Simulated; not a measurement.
# CHSi₂ (quartet): one geometry, many settings at a displaced geometry (v1)

Aim: run CHSi₂ (quartet) at one geometry under a spread of methods and options, and see what each costs and gives.

Program: an electronic-structure code, Gaussian basis. Level of theory: the settings change from run to run. These are calculated values, not measurements.

27 further runs of the same task are left out: 1 for a known fault of the program, 11 that didn't finish, 15 set aside as unsound or not needed.

## (1) The system

The geometry is a PBE0/def2-TZVP stationary point (not a proven minimum) with its atoms shifted at random (size 0.040 Å).

4 atoms, charge 0, spin multiplicity 4.

Atoms are counted from 1 here; the program's logs count them from 0.

Bond lengths: C1–Si2 1.696 Å, C1–H4 1.052 Å, Si2–Si3 2.286 Å. Angles: Si2–C1–H4 176.5°, C1–Si2–Si3 177.6°.

## (2) MP2 on UHF/cc-pVDZ

Input file in.yaml:

```yaml
crystal:
  periodic: [false, false, false]
  atoms:
    - {symbol: C, position_ang: [0.002337, -0.001845, 1.156416]}
    - {symbol: Si, position_ang: [0.001504, -0.017987, -0.539515]}
    - {symbol: Si, position_ang: [0.049468, 0.041323, -2.824128]}
    - {symbol: H, position_ang: [-0.053309, -0.021491, 2.207227]}
basis:
  gaussian: {orbitals: cc-pVDZ}
magnetization: {spin_polarized: true, initial_magnetization: 3}
correlation: {method: mp2, electrons: outside_noble_gas}
accuracy: high
output: {forces: true}
```

The run is started by

```
dft run in.yaml --threads 1 --pin off --events-out ev --progress --plain --max-ram 2393MiB
```

Output, shortened:

```text
Functional definition: HF
  name "HF"
  cite "Fock, Z. Phys. 61, 126 (1930) doi:10.1007/BF01340294"
  parent pbe
[...]
1080 factors; integrals over basis functions are off by at most 3.2e-9 eV
[...]
mean field -16765.77015425 eV, -616.1306889217 hartree, gradient 2.6e-8 eV, S^2 4.061050; 8 other end points of the search recorded, 0 dependent functions left out
11 core orbitals not correlated: weight in the atoms' cores, before any rotation towards them, 1.000 or more for the frozen orbitals, at most 0.000 for the correlated occupied ones
reference -16765.77015425 eV, -616.1306889217 hartree; 8, 5 occupied and 36, 39 virtual orbitals, 1080 factors
second order -6.17803011 eV of doubles, -0.00000000 eV of singles
[...]
Total energy: -16771.94818437 eV, -616.3577273408 hartree
Atom 0 at     0.002337    -0.001845     1.156416 Å, force     0.039178    -0.005274    -1.942092 eV/Å
Atom 1 at     0.001504    -0.017987    -0.539515 Å, force     0.028056     0.046085     0.329190 eV/Å
Atom 2 at     0.049468     0.041323    -2.824128 Å, force    -0.009688    -0.019198     0.199834 eV/Å
Atom 3 at    -0.053309    -0.021491     2.207227 Å, force    -0.057546    -0.021613     1.413067 eV/Å
Dipole moment:    -0.017195    -0.015574     0.201739 e Å
```

Run time: 14 s. Hardware: 1 thread of Arm Neoverse V2, shared host.

From the report: ⟨S²⟩ of the determinant 4.061 (pure quartet: 3.75).

## (3) CASSCF(7,8)/STO-3G

in.yaml, as its differences from that of step 2:

```diff
@@ -8,6 +8,5 @@
 basis:
-  gaussian: {orbitals: cc-pVDZ}
-magnetization: {spin_polarized: true, initial_magnetization: 3}
-correlation: {method: mp2, electrons: outside_noble_gas}
-accuracy: high
+  gaussian: {orbitals: STO-3G}
+magnetization: {spin_polarized: false, initial_magnetization: 3}
+correlation: {active_space: {window: {electrons: 7, orbitals: 8}}}
 output: {forces: true}
```

Same command.

Output, shortened:

```text
Functional definition: HF
  name "HF"
  cite "Fock, Z. Phys. 61, 126 (1930) doi:10.1007/BF01340294"
  parent pbe
[...]
266 factors; integrals over basis functions are off by at most 2.4e-5 eV
[...]
mean field -16568.11502801 eV, -608.8669970075 hartree, gradient 1.2e-9 eV, S^2 3.750000; 9 other end points of the search recorded, 0 dependent functions left out
reference -16568.11502801 eV, -608.8669970075 hartree; 19, 16 occupied and 5, 8 virtual orbitals, 266 factors
state -16570.70540738 eV, -608.9621916938 hartree
[...]
Total energy: -16570.70540738 eV, -608.9621916938 hartree
Atom 0 at     0.002337    -0.001845     1.156416 Å, force     0.102333     0.052245    -1.496903 eV/Å
Atom 1 at     0.001504    -0.017987    -0.539515 Å, force    -0.019474    -0.009857    -0.149843 eV/Å
Atom 2 at     0.049468     0.041323    -2.824128 Å, force    -0.003491    -0.006266     0.535439 eV/Å
Atom 3 at    -0.053309    -0.021491     2.207227 Å, force    -0.079368    -0.036122     1.111306 eV/Å
Dipole moment:    -0.013367    -0.012335     0.330845 e Å
```

It took 7 s on 1 thread of Arm Neoverse V2, shared host.

From the report: 1,568 determinants; active occupations 1.97, 1.84, 1.01, 1.00, 0.97, 0.15, 0.03, 0.03.

## (4) CCSD on UHF/STO-3G

in.yaml, as its differences from that of step 3:

```diff
@@ -9,4 +9,3 @@
   gaussian: {orbitals: STO-3G}
-magnetization: {spin_polarized: false, initial_magnetization: 3}
-correlation: {active_space: {window: {electrons: 7, orbitals: 8}}}
-output: {forces: true}
+magnetization: {spin_polarized: true, initial_magnetization: 3}
+correlation: {method: ccsd, electrons: outside_noble_gas}
```

The command is unchanged.

Output, shortened:

```text
Functional definition: HF
  name "HF"
  cite "Fock, Z. Phys. 61, 126 (1930) doi:10.1007/BF01340294"
  parent pbe
[...]
266 factors; integrals over basis functions are off by at most 2.4e-5 eV
[...]
mean field -16569.19697130 eV, -608.9067576902 hartree, gradient 3.0e-10 eV, S^2 4.267989; 14 other end points of the search recorded, 0 dependent functions left out
determinant -16569.19697130 eV, -608.9067576902 hartree, with singles and doubles -16572.43865990 eV, -609.0258875489 hartree
determinant -16569.19633984 eV, -608.9067344843 hartree, with singles and doubles -16572.43916300 eV, -609.0259060376 hartree
determinant -16567.74306955 eV, -608.8533277863 hartree, with singles and doubles -16571.72040607 eV, -608.9994922075 hartree
determinant -16567.37496415 eV, -608.8398001625 hartree, with singles and doubles -16570.22054179 eV, -608.9443732120 hartree
[...]
determinant -16566.16473098 eV, -608.7953249139 hartree, with singles and doubles -16570.19935739 eV, -608.9435946996 hartree
determinant -16569.19697130 eV, -608.9067576902 hartree, with singles and doubles -16572.47725904 eV, -609.0273060410 hartree
determinant -16569.19633984 eV, -608.9067344843 hartree, with singles and doubles -16572.47530680 eV, -609.0272342975 hartree
determinant -16566.82629129 eV, -608.8196368066 hartree, with singles and doubles -16572.42127199 eV, -609.0252485552 hartree
11 core orbitals not correlated: weight in the atoms' cores, before any rotation towards them, 0.999 or more for the frozen orbitals, at most 0.000 for the correlated occupied ones
reference -16569.19697130 eV, -608.9067576902 hartree; 8, 5 occupied and 5, 8 virtual orbitals, 266 factors
second order -1.89650998 eV of doubles, -0.00000000 eV of singles
cycle   1  -3.28028688 eV  change    8.6e-7 eV  update   4.8e-6
Total energy: -16572.47725818 eV, -609.0273060094 hartree
```

Run time: 4.5 s. Hardware: 1 thread of Arm Neoverse V2, shared host.

From the report: ⟨S²⟩ of the determinant 4.268 (pure quartet: 3.75); correlation -3.2803 eV; T1 0.067; largest double amplitude 0.15. The determinant is far from a pure spin state, so its energy mixes those of several spin states (harmless only where they are near-degenerate, as at dissociation).

## (5) CCSDT(Q)/STO-3G

in.yaml, as its differences from that of step 4:

```diff
@@ -9,3 +9,4 @@
   gaussian: {orbitals: STO-3G}
-magnetization: {spin_polarized: true, initial_magnetization: 3}
-correlation: {method: ccsd, electrons: outside_noble_gas}
+magnetization: {spin_polarized: false, initial_magnetization: 3}
+hamiltonian: {xc: {name: PBE0}}
+correlation: {method: ccsdt_q, electrons: outside_noble_gas}
```

Launched as before.

Output, shortened:

```text
Functional definition: PBE0
  name "PBE0"
  cite "Adamo & Barone, J. Chem. Phys. 110, 6158 (1999) doi:10.1063/1.478522"
  cite "Perdew, Burke & Ernzerhof, Phys. Rev. Lett. 77, 3865 (1996) doi:10.1103/PhysRevLett.77.3865"
  parent pbe
[...]
401 factors; integrals over basis functions are off by at most 3.2e-8 eV
[...]
mean field -16595.93813516 eV, -609.8894773363 hartree, gradient 2.1e-10 eV, S^2 3.750000; 2 other end points of the search recorded, 0 dependent functions left out
[...]
unrestricted determinant -16569.19693985 eV, -608.9067565346 hartree, S^2 4.2680
11 core orbitals not correlated: weight in the atoms' cores, before any rotation towards them, 0.999 or more for the frozen orbitals, at most 0.000 for the correlated occupied ones
reference -16567.64594077 eV, -608.8497583697 hartree; 8, 5 occupied and 5, 8 virtual orbitals, 401 factors
second order -3.74378426 eV of doubles, -0.31954839 eV of singles
cycle   1  -4.10988104 eV  change   -4.4e-2 eV  update   1.4e-1
[...]
cycle  54  -4.92831616 eV  change    5.0e-7 eV  update   1.3e-6
perturbative correction -0.03302316 eV, -0.0012135788 hartree
Total energy: -16572.60728010 eV, -609.0320842269 hartree
```

It took 11 s on 1 thread of Arm Neoverse V2, shared host.

From the report: correlation -4.9613 eV; T1 0.044; largest double amplitude 0.14. The orbitals are Kohn-Sham ones, so correlation energy and T1 don't compare with those on Hartree-Fock orbitals.

## (6) CCSD(T) on ROHF/cc-pVDZ

in.yaml, as its differences from that of step 5:

```diff
@@ -8,5 +8,5 @@
 basis:
-  gaussian: {orbitals: STO-3G}
+  gaussian: {orbitals: cc-pVDZ}
 magnetization: {spin_polarized: false, initial_magnetization: 3}
-hamiltonian: {xc: {name: PBE0}}
-correlation: {method: ccsdt_q, electrons: outside_noble_gas}
+correlation: {method: ccsd_t, electrons: outside_noble_gas}
+scf: {lower_state_search: light}
```

The command is unchanged.

Output, shortened:

```text
Functional definition: HF
  name "HF"
  cite "Fock, Z. Phys. 61, 126 (1930) doi:10.1007/BF01340294"
  parent pbe
[...]
547 factors; integrals over basis functions are off by at most 9.1e-4 eV
[...]
mean field -16765.24510340 eV, -616.1113936586 hartree, gradient 2.1e-10 eV, S^2 3.750000; 14 other end points of the search recorded, 0 dependent functions left out
[...]
determinant -16765.24510340 eV, -616.1113936586 hartree, with singles and doubles -16773.32031571 eV, -616.4081522374 hartree
determinant -16765.24411680 eV, -616.1113574016 hartree, with singles and doubles -16773.31964505 eV, -616.4081275910 hartree
determinant -16763.55942136 eV, -616.0494459864 hartree, with singles and doubles -16772.11872259 eV, -616.3639945049 hartree
determinant -16762.63680182 eV, -616.0155403436 hartree, with singles and doubles -16770.69349876 eV, -616.3116184950 hartree
[...]
determinant -16762.04593602 eV, -615.9938264260 hartree, with singles and doubles -16770.76836757 eV, -616.3143698732 hartree
determinant -16761.99144867 eV, -615.9918240528 hartree, with singles and doubles -16770.06483982 eV, -616.2885157051 hartree
determinant -16765.24510340 eV, -616.1113936586 hartree, with singles and doubles -16773.32490071 eV, -616.4083207333 hartree
determinant -16765.24411680 eV, -616.1113574016 hartree, with singles and doubles -16773.32430660 eV, -616.4082988999 hartree
[...]
11 core orbitals not correlated: weight in the atoms' cores, before any rotation towards them, 1.000 or more for the frozen orbitals, at most 0.000 for the correlated occupied ones
reference -16765.24510340 eV, -616.1113936586 hartree; 8, 5 occupied and 36, 39 virtual orbitals, 547 factors
second order -6.85976181 eV of doubles, -0.12486132 eV of singles
cycle   1  -8.07979490 eV  change    2.4e-6 eV  update   6.3e-6
perturbative correction -0.39404923 eV, -0.0144810422 hartree
Total energy: -16773.71894753 eV, -616.4228016867 hartree
```

Wall time 26 s (1 thread of Arm Neoverse V2, shared host).

From the report: correlation -8.4738 eV; T1 0.039; largest double amplitude 0.06.

## (7) CCSD on ROHF/cc-pVDZ

in.yaml, as its differences from that of step 6:

```diff
@@ -10,3 +10,2 @@
 magnetization: {spin_polarized: false, initial_magnetization: 3}
-correlation: {method: ccsd_t, electrons: outside_noble_gas}
-scf: {lower_state_search: light}
+correlation: {method: ccsd, electrons: outside_noble_gas}
```

The command is unchanged.

Output, shortened:

```text
Functional definition: HF
  name "HF"
  cite "Fock, Z. Phys. 61, 126 (1930) doi:10.1007/BF01340294"
  parent pbe
[...]
547 factors; integrals over basis functions are off by at most 9.1e-4 eV
[...]
mean field -16765.24510340 eV, -616.1113936586 hartree, gradient 2.1e-10 eV, S^2 3.750000; 14 other end points of the search recorded, 0 dependent functions left out
[...]
determinant -16765.24510340 eV, -616.1113936586 hartree, with singles and doubles -16773.32031571 eV, -616.4081522374 hartree
determinant -16765.24411680 eV, -616.1113574016 hartree, with singles and doubles -16773.31964505 eV, -616.4081275910 hartree
determinant -16763.55942136 eV, -616.0494459864 hartree, with singles and doubles -16772.11872259 eV, -616.3639945049 hartree
determinant -16762.63680182 eV, -616.0155403436 hartree, with singles and doubles -16770.69349876 eV, -616.3116184950 hartree
[...]
determinant -16762.04593602 eV, -615.9938264260 hartree, with singles and doubles -16770.76836757 eV, -616.3143698732 hartree
determinant -16761.99144867 eV, -615.9918240528 hartree, with singles and doubles -16770.06483982 eV, -616.2885157051 hartree
determinant -16765.24510340 eV, -616.1113936586 hartree, with singles and doubles -16773.32490071 eV, -616.4083207333 hartree
determinant -16765.24411680 eV, -616.1113574016 hartree, with singles and doubles -16773.32430660 eV, -616.4082988999 hartree
11 core orbitals not correlated: weight in the atoms' cores, before any rotation towards them, 1.000 or more for the frozen orbitals, at most 0.000 for the correlated occupied ones
reference -16765.24510340 eV, -616.1113936586 hartree; 8, 5 occupied and 36, 39 virtual orbitals, 547 factors
second order -6.85976181 eV of doubles, -0.12486132 eV of singles
cycle   1  -8.07979490 eV  change    2.4e-6 eV  update   6.3e-6
Total energy: -16773.32489830 eV, -616.4083206445 hartree
```

It took 23 s on 1 thread of Arm Neoverse V2, shared host.

From the report: correlation -8.0798 eV; T1 0.039; largest double amplitude 0.06.

## (8) MRCISD+Q(relaxed)(3,7)/6-31G

in.yaml, as its differences from that of step 7:

```diff
@@ -8,4 +8,4 @@
 basis:
-  gaussian: {orbitals: cc-pVDZ}
+  gaussian: {orbitals: 6-31G}
 magnetization: {spin_polarized: false, initial_magnetization: 3}
-correlation: {method: ccsd, electrons: outside_noble_gas}
+correlation: {method: fic_mrcisd_q_relaxed, electrons: valence, active_space: {window: {electrons: 3, orbitals: 7}, states: [{multiplicity: 4, weights: [1, 0.5, 1]}], root: 2}}
```

Same command.

Output, shortened:

```text
Functional definition: HF
  name "HF"
  cite "Fock, Z. Phys. 61, 126 (1930) doi:10.1007/BF01340294"
  parent pbe
[...]
753 factors; integrals over basis functions are off by at most 8.7e-8 eV
[...]
mean field -16762.65967819 eV, -616.0163810346 hartree, gradient 3.5e-6 eV, S^2 3.750000; 8 other end points of the search recorded, 0 dependent functions left out
reference -16762.65967819 eV, -616.0163810346 hartree; 19, 16 occupied and 18, 21 virtual orbitals, 753 factors
state -16762.67548793 eV, -616.0169620318 hartree
state -16760.24327416 eV, -615.9275798246 hartree
state -16759.86102259 eV, -615.9135323383 hartree
contracted CI cycle   1: correlation 0.00000000 eV, 0.0000000000 hartree, residual 1.41e1 eV
contracted CI cycle   2: correlation -4.05484742 eV, -0.1490128943 hartree, residual 3.60e0 eV
contracted CI cycle   3: correlation -4.39761939 eV, -0.1616095317 hartree, residual 1.53e0 eV
[...]
contracted CI cycle  26: correlation -4.51901005 eV, -0.1660705562 hartree, residual 1.40e-1 eV
contracted CI cycle  27: correlation -4.51907820 eV, -0.1660730606 hartree, residual 7.51e-3 eV
contracted CI cycle  28: correlation -4.51908006 eV, -0.1660731290 hartree, residual 3.45e-3 eV
contracted CI cycle  29: correlation -4.51908044 eV, -0.1660731429 hartree, residual 1.71e-3 eV
state -16759.86627894 eV, -615.9137255058 hartree; corrected -16765.11203941 eV, -616.1065036471 hartree
state -16762.70283879 eV, -616.0179671576 hartree; corrected -16767.80323458 eV, -616.2054032456 hartree
state -16760.12958515 eV, -615.9234018306 hartree; corrected -16765.87762409 eV, -616.1346383653 hartree
state -16759.86627894 eV, -615.9137255058 hartree; corrected -16765.11203941 eV, -616.1065036471 hartree
WARN: the results are in doubt because another end's mean lies 0.010 eV lower, and its corrected mean 0.055 eV higher
Total energy: -16765.11203941 eV, -616.1065036471 hartree
In doubt: another end's mean lies 0.010 eV lower, and its corrected mean 0.055 eV higher
```

It took 18 s on 1 thread of Arm Neoverse V2, shared host.

From the report: 35 determinants; active occupations (of the averaged states) 1.00, 0.93, 0.45, 0.34, 0.27, 0.01, 0.00. The program marks this result as in doubt; its last lines say why.

## (9) CCSD/STO-3G

Input file in.yaml:

```yaml
crystal:
  periodic: [false, false, false]
  atoms:
    - {symbol: C, position_ang: [0.002337, -0.001845, 1.156416]}
    - {symbol: Si, position_ang: [0.001504, -0.017987, -0.539515]}
    - {symbol: Si, position_ang: [0.049468, 0.041323, -2.824128]}
    - {symbol: H, position_ang: [-0.053309, -0.021491, 2.207227]}
basis:
  gaussian: {orbitals: STO-3G, fitting: {mean_field: def2-universal-jkfit}}
magnetization: {spin_polarized: false, initial_magnetization: 3}
hamiltonian: {xc: {name: B3LYP}}
correlation: {method: ccsd, electrons: all}
accuracy: high
scf: {lower_state_search: full}
```

Same command.

Output, shortened:

```text
Functional definition: B3LYP
  name "B3LYP"
  cite "Stephens, Devlin, Chabalowski & Frisch, J. Phys. Chem. 98, 11623 (1994) doi:10.1021/j100096a001"
  cite "Becke, Phys. Rev. A 38, 3098 (1988) doi:10.1103/PhysRevA.38.3098"
  cite "Lee, Yang & Parr, Phys. Rev. B 37, 785 (1988) doi:10.1103/PhysRevB.37.785"
  cite "Vosko, Wilk & Nusair, Can. J. Phys. 58, 1200 (1980) doi:10.1139/p80-159"
[...]
349 factors; integrals over basis functions are off by at most 7.5e-3 eV
[...]
mean field -16603.68913628 eV, -610.1743213734 hartree, gradient 2.2e-8 eV, S^2 3.750000; 9 other end points of the search recorded, 0 dependent functions left out
[...]
unrestricted determinant -16569.21367918 eV, -608.9073716936 hartree, S^2 4.2680
reference -16567.60076924 eV, -608.8480983465 hartree; 19, 16 occupied and 5, 8 virtual orbitals, 349 factors
second order -3.95692068 eV of doubles, -0.45832957 eV of singles
cycle   1  -4.37366026 eV  change    4.3e-2 eV  update   1.2e-1
[...]
cycle  48  -4.92656962 eV  change    1.8e-9 eV  update   1.1e-9
WARN: the results are in doubt because among natural orbitals full CI differs from the method by -0.093 eV
Total energy: -16572.52733886 eV, -609.0291464406 hartree
In doubt: among natural orbitals full CI differs from the method by -0.093 eV
```

Wall time 60 s (1 thread of Arm Neoverse V2, shared host).

From the report: correlation -4.9266 eV; T1 0.025; largest double amplitude 0.13. The orbitals are Kohn-Sham ones, so correlation energy and T1 don't compare with those on Hartree-Fock orbitals. The program marks this result as in doubt; its last lines say why.

## (10) CCSD(T)/cc-pVDZ

Input file in.yaml:

```yaml
crystal:
  periodic: [false, false, false]
  atoms:
    - {symbol: C, position_ang: [0.002337, -0.001845, 1.156416]}
    - {symbol: Si, position_ang: [0.001504, -0.017987, -0.539515]}
    - {symbol: Si, position_ang: [0.049468, 0.041323, -2.824128]}
    - {symbol: H, position_ang: [-0.053309, -0.021491, 2.207227]}
basis:
  gaussian: {orbitals: cc-pVDZ, point_charges: [{charge: -1.00, position_ang: [4.744, -0.117, -0.703]}]}
magnetization: {spin_polarized: true, initial_magnetization: 3}
hamiltonian: {xc: {name: B3LYP}, pseudopotentials: {relativity: none}}
correlation: {method: ccsd_t, electrons: valence, diis_vectors: 1}
scf: {omitted_lower_state_checks: [cluster_reference]}
```

Same command.

Output, shortened:

```text
Functional definition: B3LYP
  name "B3LYP"
  cite "Stephens, Devlin, Chabalowski & Frisch, J. Phys. Chem. 98, 11623 (1994) doi:10.1021/j100096a001"
  cite "Becke, Phys. Rev. A 38, 3098 (1988) doi:10.1103/PhysRevA.38.3098"
  cite "Lee, Yang & Parr, Phys. Rev. B 37, 785 (1988) doi:10.1103/PhysRevB.37.785"
  cite "Vosko, Wilk & Nusair, Can. J. Phys. 58, 1200 (1980) doi:10.1139/p80-159"
[...]
547 factors; integrals over basis functions are off by at most 9.1e-4 eV
[...]
mean field -16803.25588146 eV, -617.5082639877 hartree, gradient 5.4e-6 eV, S^2 3.785869; 3 other end points of the search recorded, 0 dependent functions left out
11 core orbitals not correlated: weight in the atoms' cores, before any rotation towards them, 1.000 or more for the frozen orbitals, at most 0.000 for the correlated occupied ones
reference -16765.20761115 eV, -616.1100158440 hartree; 8, 5 occupied and 36, 39 virtual orbitals, 547 factors
second order -7.14903160 eV of doubles, -0.32916407 eV of singles
cycle   1  -7.75459682 eV  change   -2.8e-1 eV  update   9.9e-2
[...]
cycle  27  -8.12923621 eV  change    1.2e-6 eV  update   1.5e-5
perturbative correction -0.41082556 eV, -0.0150975609 hartree
Total energy: -16773.74767292 eV, -616.4238573254 hartree
Checks for a lower state left out: cluster_reference
```

Run time: 8 s. Hardware: 1 thread of Arm Neoverse V2, shared host.

From the report: ⟨S²⟩ of the determinant 3.786 (pure quartet: 3.75); correlation -8.5401 eV; T1 0.015; largest double amplitude 0.07. The orbitals are Kohn-Sham ones, so correlation energy and T1 don't compare with those on Hartree-Fock orbitals.

## (11) All runs side by side

 † marks a result that the program doubts.

| level | correlated | functions | energy (eV) | time |
| --- | --- | --- | --- | --- |
| MP2 on UHF/cc-pVDZ | outside noble gas | 55 | -16771.9482 | 14 s |
| CASSCF(7,8)/STO-3G |  | 24 | -16570.7054 | 7 s |
| CCSD on UHF/STO-3G | outside noble gas | 24 | -16572.4773 | 4.5 s |
| CCSDT(Q)/STO-3G (on PBE0 orbitals) | outside noble gas | 24 | -16572.6073 | 11 s |
| CCSD(T) on ROHF/cc-pVDZ | outside noble gas | 55 | -16773.7189 | 26 s |
| CCSD on ROHF/cc-pVDZ | outside noble gas | 55 | -16773.3249 | 23 s |
| MRCISD+Q(relaxed)(3,7)/6-31G (excited root 2 of an average) † | valence | 37 | -16765.1120 | 18 s |
| CCSD/STO-3G (on B3LYP orbitals) † | all | 24 | -16572.5273 | 60 s |
| CCSD(T)/cc-pVDZ (beside a point charge, on B3LYP orbitals) | valence | 55 | -16773.7477 | 8 s |

## (12) What came out

| quantity | value |
| --- | --- |
| runs | 9 |
| quickest | CCSD on UHF/STO-3G, 4.5 s |
| slowest | CCSD/STO-3G (on B3LYP orbitals) †, 60 s |

**Reading.** Total energies in different bases, with other cores or another treatment of relativity can't be set against each other. CCSD/STO-3G (on B3LYP orbitals) † took 13 times as long as CCSD on UHF/STO-3G; the jobs differ in more than the method.
